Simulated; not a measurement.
NaI (rock salt): measured values beside static-lattice DFT from the program (plane waves, PAW), each functional on its own relaxed cell.

Basis and source of the measured values:
- a, V: 0 K or low temperature; as given in Klaus Doll, Hermann Stoll, Physical review. B, Condensed matter (1998), arXiv:cond-mat/9801031
- B₀: 0 K or low temperature; 4 K; as given in Klaus Doll, Hermann Stoll, Physical review. B, Condensed matter (1998), arXiv:cond-mat/9801031
- gap: temperature not stated; as given in arXiv:2211.14644
- ε∞: room temperature; 297 K; as given in H. H. Li, Journal of Physical and Chemical Reference Data (1976), doi:10.1063/1.555536
- ε0: temperature not stated; as given in arXiv:0709.1951
- K_Hill, G_Hill: temperature not stated; as given in Cormac Toher, Corey Oses, Jose J. Plata et al., Physical Review Materials (2017), arXiv:1611.05714
- ΔH_f: room temperature; 298 K; as given in McBride, Gordon, Reno, NASA TM-4513 (1993)

```csv
quantity,measured,HSE06,LDA,PBE,r²SCAN
a (Å),6.409,6.489,6.260,6.528,6.461
V (Å³/atom),32.91,34.15,30.66,34.77,33.71
B₀ (GPa),17.9,15.8,20.8,15.1,17.2
gap (eV),5.90,4.65,3.62,3.58,4.45
ε∞,3.01,–,3.63,3.33,3.16
ε0,7.28,–,6.89,8.31,6.97
K_Hill (GPa),15.9,–,20.8,15.2,17.2
G_Hill (GPa),8.6,–,10.8,8.4,10.1
ΔH_f (eV/atom),-1.49,–,-1.27,-1.28,-1.48
gap with spin–orbit coupling (eV),5.90,–,–,3.24,4.12
```

Where the basis is not the static lattice, differences also hold thermal and zero-point effects, which the calculations leave out.

All cells were relaxed under the symmetry of their starts (and spin orders); stability against distortions was not tested throughout. Spin–orbit coupling is left out wherever it is not named.

Potentials: the later of the program's two PAW sets.

The program is a plane-wave DFT code.

Formation energies count from the lowest solids of the elements computed at the same level, not from gases.
